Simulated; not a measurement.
For 1T (CdI2-type) ZrS2, PBE-D3(BJ) (PAW) gives:

- equilibrium lattice constant a: 3.635 Å
- lattice parameter c: 5.720 Å
- formation enthalpy: -1.595 eV/atom

Problem. What does r²SCAN+rVV10 (plane waves, PAW) give for the same quantities?

Solution. 
- lattice constant a: 3.674 Å (grows by 1.1 %)
- lattice parameter c: 5.860 Å (increases by 2.4 %)
- formation enthalpy: -1.801 eV/atom (moves by -0.206 eV/atom)

For comparison: lattice constant a 3.662 Å (measured, temperature not stated, not corrected to a static lattice; as tabulated in Björkman (2014), arXiv:1406.2436); lattice parameter c 5.805 Å (measured, temperature not stated, zero-point anharmonic expansion removed (computed with revB86b-DF2); no thermal correction; as tabulated in Björkman (2014), arXiv:1406.2436); formation enthalpy -1.96 eV/atom (measured, 298 K, no zero-point or thermal correction, our sources range from -1.995 to -1.960; as tabulated in Zhang et al. (2018), doi:10.1038/s41524-018-0065-z).

Changes are worked out from the printed values.

Unless a cell is named, each level is at its own relaxed cell (PBE-D3(BJ) 21.81, r²SCAN+rVV10 22.84 Å³/atom).

The program's density-functional and Hartree–Fock values are scalar-relativistic unless marked +SOC, with PAW data made under PBE.
